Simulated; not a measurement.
System: rock-salt TiN. Method: r²SCAN (PAW).

Numerical settings: plane-wave cutoff 560 eV, 22×22×22 k mesh, Fermi–Dirac smearing 0.05 eV, no spin polarisation, scalar-relativistic PAW data made under PBE.

Pressure at four volumes; x = ln(V/9.478 Å³). One pressure is withheld.

```tsv
V (Å³/atom)	x	P (GPa)
8.909	-0.0619	20.83
9.478	0.0000	0.01
9.857	0.0392	-10.66
10.047	0.0583	?
```

**Question.** Pass a parabola P(x) through the three rows shown, estimate the bulk modulus and its pressure derivative near zero pressure, and predict the withheld pressure.

**Answer.** Slopes between the rows: (0.01 − (20.83))/(0.0000 − (-0.0619)) = -336.35 and (-10.66 − (0.01))/(0.0392 − (0.0000)) = -272.19 GPa. Their difference over the span 0.1011 is c = 64.16/0.1011 = 634.6 GPa, so P(x) = 20.83 + (-336.35)(x − (-0.0619)) + 634.6 (x − (-0.0619))(x − (0.0000)). At the middle row B = −dP/dx = −[-336.35 + 634.6 × 0.0619] = 297.1 GPa, and B′ = dB/dP = 2c/B = 4.3. At x = 0.0583 the parabola gives -15.15 GPa; the run gives -15.22 GPa. The Birch–Murnaghan fit to the energies at all volumes has B0 = 295 GPa and B′ = 4.2.

Measured, for comparison: bulk modulus 288 GPa (temperature not stated, no zero-point or thermal correction; as tabulated in Krasnenko and Brik (2013), arXiv:1306.3139). Computed less measured: bulk modulus +2.4 %. A static lattice is as a rule a little smaller and stiffer than an uncorrected measurement, which can account for part of this in the bulk modulus.
